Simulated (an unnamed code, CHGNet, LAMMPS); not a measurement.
2H-SiC: properties by level of theory

Reference values: lattice constant a 3.076 Å (measured, room temperature, not corrected to a static lattice; as tabulated in Paulus et al. (1997), arXiv:cond-mat/9701136); lattice parameter c 5.048 Å (measured, room temperature, no zero-point or thermal correction; as tabulated in Paulus et al. (1997), arXiv:cond-mat/9701136).

```csv
level (code),lattice constant a (Å),lattice parameter c (Å)
Tersoff SiC_1990.tersoff (LAMMPS),3.046,4.973
Tersoff SiC_Erhart-Albe.tersoff (LAMMPS),3.083,5.034
CHGNet-r²SCAN,3.074,5.042
PBE-D3(BJ) (unnamed code),3.070,5.038
rVV10 (unnamed code),?,5.094
B3LYP (VWN-RPA form) (unnamed code),?,5.069
```

What belongs in the gaps?


- rVV10 (unnamed code), lattice constant a (Å): 3.101
- B3LYP (VWN-RPA form) (unnamed code), lattice constant a (Å): 3.089

Differences from the reference values (errors of the level alone only where the reference is corrected to a static lattice):

```json
[
 {"level": "Tersoff SiC_1990.tersoff", "lattice constant a (%)": "-0.98", "lattice parameter c (%)": "-1.49"},
 {"level": "Tersoff SiC_Erhart-Albe.tersoff", "lattice constant a (%)": "+0.23", "lattice parameter c (%)": "-0.28"},
 {"level": "CHGNet-r²SCAN", "lattice constant a (%)": "-0.07", "lattice parameter c (%)": "-0.12"},
 {"level": "PBE-D3(BJ)", "lattice constant a (%)": "-0.20", "lattice parameter c (%)": "-0.20"},
 {"level": "rVV10", "lattice constant a (%)": "+0.81", "lattice parameter c (%)": "+0.91"},
 {"level": "B3LYP (VWN-RPA form)", "lattice constant a (%)": "+0.42", "lattice parameter c (%)": "+0.42"}
]
```

Nearest: lattice constant a, not ranked (reference at room or unstated temperature); lattice parameter c, not ranked (reference at room or unstated temperature).

Empirical potentials (Tersoff SiC_1990.tersoff, Tersoff SiC_Erhart-Albe.tersoff) are fitted to chosen data: where that held the value shown, agreement is built in, and what lay outside the fit can be far off. Machine-learned potentials (CHGNet-r²SCAN) are trained on DFT data: a solid inside that data is no test of them.

The unnamed code's density-functional and Hartree–Fock values are scalar-relativistic unless marked +SOC, with PAW data made under PBE.

Differences are worked out from the printed values.
